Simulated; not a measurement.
**KBr, first-principles data**

KBr (rock salt, Fm-3m), a = b = c = 6.6658 Å, α = β = γ = 90.00°; the cell used has 2 atoms.

Space group Fm-3m (No. 225), rock salt; conventional cell a = 6.666 Å, b = 6.666 Å, c = 6.666 Å, α = 90.00°, β = 90.00°, γ = 90.00°.

Method: HSE06 (plane waves, PAW). The cell and atoms are relaxed at this level. Other levels are named where they apply.

**Cell and energy**

```yaml
volume_per_atom: 37.02 Å³
density: 2.67 g/cm³
```

**Electronic structure**

```yaml
band_gap: 5.52 eV (direct)
valence_band_maximum: at Γ
conduction_band_minimum: at Γ
Gap with spin–orbit coupling: 5.35 eV (at the special points and the edges found without it)
```

**Mechanics**

```yaml
Bulk modulus (Birch–Murnaghan fit): 14.2 GPa
Pressure derivative B′: 4.9
```

**Charges**

```yaml
bader_charges: K +0.85, Br -0.85 e
```

Measured values beside these (the calculation is for a static lattice, so differences also hold thermal and zero-point effects unless the basis says static lattice):

| quantity | measured | HSE06 | basis and source |
|---|---|---|---|
| gap (eV) | 7.40 | 5.52 (5.35 with spin–orbit coupling) | temperature not stated; as given in arXiv:cond-mat/9809176 |
| a (Å) | 6.541 | 6.666 | 0 K or low temperature; as given in Klaus Doll, Hermann Stoll, Physical review. B, Condensed matter (1998), arXiv:cond-mat/9801031 |
| B₀ (GPa) | 17.9 | 14.2 | 0 K or low temperature; 0 K; extrapolated to 0 K; as given in Klaus Doll, Hermann Stoll, Physical review. B, Condensed matter (1998), arXiv:cond-mat/9801031 |

The cell was relaxed with HSE06 under the symmetry of its start. The hybrid was solved on a coarse mesh, the path and, where they were found, the r²SCAN edge points; its band edges are the extreme levels among these. Spin–orbit coupling is left out wherever it is not named.

Potentials: the later of the program's two PAW sets.
